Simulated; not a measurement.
# Ethylene carbonate (C₃H₄O₃): one species, many methods

Aim: compute ethylene carbonate (C₃H₄O₃) with functionals from several rungs and with coupled cluster, and see how far each lands from CCSD(T) at the basis-set limit for the atomisation energy.

Program: an electronic-structure code, Gaussian basis. Level of theory: functionals in def2-TZVPP, the program's frozen cores in correlated methods. These are calculated values, not measurements.

Plan: LDA (SPW92), PBE-D4, revPBE-D4, BLYP-D4, r2SCAN-D4, B97M-V, PBE0-D4, B3LYP-D4, r2SCANh-D4, r2SCAN0-D4, HSE06-D4, BHLYP-D4, CAM-B3LYP-D4, LC-ωPBE, ωB97X-V, ωB97M-V, B2PLYP, PBE-QIDH; CCSD(T)/def2-SVP; CCSD(T)/def2-TZVPP; MP2/def2-QZVPP; extrapolation to the limit; RPA on PBE.

**1. The geometry**

The geometry comes from an earlier relaxation with PBE0-D4 in a triple-zeta def2 set; it is a stationary point, not always the lowest conformer.

10 atoms, charge 0, spin multiplicity 1.

Atoms are counted from 1 here; the program's logs count them from 0.

Bond lengths: O1–C2 1.184 Å, C2–O3 1.350 Å, C2–O6 1.350 Å, O3–C4 1.421 Å, C4–C5 1.522 Å, C4–H7 1.093 Å, C4–H8 1.089 Å, C5–O6 1.421 Å, C5–H9 1.089 Å, C5–H10 1.093 Å. Angles: O1–C2–O3 124.8°, O1–C2–O6 124.8°, O3–C2–O6 110.3°, C2–O3–C4 109.5°, O3–C4–C5 102.8°, O3–C4–H7 108.9°, O3–C4–H8 109.0°, C5–C4–H7 112.6°, C5–C4–H8 113.6°, H7–C4–H8 109.5°, C4–C5–O6 102.8°, C4–C5–H9 113.6°, C4–C5–H10 112.6°, O6–C5–H9 109.0°, O6–C5–H10 108.9°, H9–C5–H10 109.5°, C2–O6–C5 109.5°.

As a file:

```
O    -1.4408   -0.4856    2.2027
C    -0.8004   -0.2733    1.2295
O    -0.8334   -1.0212    0.1064
C     0.1838   -0.5852   -0.7850
C     0.5209    0.8031   -0.2603
O     0.0664    0.7511    1.0851
H     1.0298   -1.2748   -0.7222
H    -0.2108   -0.5841   -1.8001
H     1.5873    1.0247   -0.2660
H    -0.0198    1.5939   -0.7870
```

**2. LDA**

This LDA is Slater exchange with PW92 correlation.

File in.yaml:

```yaml
crystal:
  periodic: [false, false, false]
  atoms:
    - {symbol: O, position_ang: [-1.440825, -0.485608, 2.202699]}
    - {symbol: C, position_ang: [-0.800403, -0.273341, 1.229493]}
    - {symbol: O, position_ang: [-0.833362, -1.021166, 0.106398]}
    - {symbol: C, position_ang: [0.183820, -0.585186, -0.784975]}
    - {symbol: C, position_ang: [0.520942, 0.803103, -0.260255]}
    - {symbol: O, position_ang: [0.066398, 0.751112, 1.085089]}
    - {symbol: H, position_ang: [1.029829, -1.274793, -0.722221]}
    - {symbol: H, position_ang: [-0.210786, -0.584055, -1.800114]}
    - {symbol: H, position_ang: [1.587280, 1.024715, -0.266030]}
    - {symbol: H, position_ang: [-0.019796, 1.593920, -0.786984]}
basis:
  gaussian: {orbitals: def2-TZVPP}
hamiltonian: {xc: lda}
output: {orbitals: {seedname: orbitals}}
```

Run with:

```bash
dft run in.yaml --threads 4 --pin off --events-out ev --progress --plain --max-ram 10444MiB
```

Further steps of the session: PBE-D4 (GGA); revPBE-D4 (GGA); BLYP-D4 (GGA); r2SCAN-D4 (meta-GGA); B97M-V (meta-GGA); PBE0-D4 (hybrid); B3LYP-D4 (hybrid); r2SCANh-D4 (hybrid); r2SCAN0-D4 (hybrid); HSE06-D4 (hybrid); BHLYP-D4 (hybrid); CAM-B3LYP-D4 (range-separated); LC-ωPBE (range-separated); ωB97X-V (range-separated); ωB97M-V (range-separated); B2PLYP (double hybrid); PBE-QIDH (double hybrid); CCSD(T) in def2-SVP; CCSD(T) in def2-TZVPP; MP2 in def2-QZVPP; RPA on PBE orbitals.

Q: Predict the results of all the runs planned. Wanted: atomisation energy, CCSD(T)/CBS; farthest beyond LDA; mean size of error, GGA; mean size of error, meta-GGA; mean size of error, hybrid; mean size of error, range-separated; mean size of error, double hybrid; gap, smallest and largest; T1 diagnostic.

The runs gave:

| quantity | value |
| --- | --- |
| atomisation energy, CCSD(T)/CBS | 4421.8 kJ/mol |
| functionals within 22.1 kJ/mol (0.5 %) | B97M-V, B3LYP-D4, r2SCANh-D4, PBE-QIDH |
| farthest beyond LDA | BHLYP-D4 (-217.0 kJ/mol) |
| mean size of error, GGA | 95.1 kJ/mol |
| mean size of error, meta-GGA | 26.8 kJ/mol |
| mean size of error, hybrid | 69.2 kJ/mol |
| mean size of error, range-separated | 31.7 kJ/mol |
| mean size of error, double hybrid | 22.5 kJ/mol |
| gap, smallest and largest | 6.68 eV (LDA (SPW92)), 14.41 eV (LC-ωPBE) |
| T1 diagnostic | 0.0142 |
| triples share of the correlation energy | 4.1 % |

LDA overbinds by 858.9 kJ/mol (19 %). PBE-D4 misses by +201.9 kJ/mol. Double hybrids carry the basis error of their MP2 part in triple zeta, and no dispersion term here, so their miss is partly the set-up's. Taken by rung, double hybrid functionals do best (22.5 kJ/mol on average) and GGA ones worst beyond LDA (95.1 kJ/mol). The gap between the best rungs is small, so their order is not settled. Misses under about 22.1 kJ/mol are within the doubt on the reference itself, which lacks core-valence correlation, relativity and higher excitations. Hartree-Fock recovers 68 % of the binding; the rest is correlation. CCSD(T) in def2-SVP is off by -211.7 kJ/mol, worse than the median functional, from the basis alone. The gap grows from 6.7 to 14.4 eV across the functionals, mostly with the share of exact exchange. Against the measured enthalpy of formation, CCSD(T)/CBS is off by +8.6 kJ/mol and PBE-D4 by -193.3 kJ/mol. Left out at every level are anharmonicity, which would lower the calculated values a little, and the spin-orbit lowering of the O, C atoms, which would raise them a little; core-valence correlation, missing in the reference, would lower it.

**Sources of the measured values.**

From CRC Handbook of Chemistry and Physics, for the gas of C3H4O3 at 298.15 K: enthalpy of formation -508.4 kJ/mol.

Timing: 23 of the runs behind this (inputs of 10 atoms) took 1.2 s to 3.2 min of wall time each (median 4.6 s), on 4 threads of Arm Neoverse V1. Among them: BLYP-D4/def2-TZVPP single point, 1.9 s; PBE-D4/def2-TZVPP single point, 2.4 s; B3LYP-D4/def2-TZVPP single point, 3.9 s; r2SCANh-D4/def2-TZVPP single point, 4.7 s; wB97M-V/def2-TZVPP single point, 10 s; CCSD(T)/def2-TZVPP single point, 3.2 min. This isn't a like-for-like benchmark. The hosts were shared with other jobs. The program was a development build.
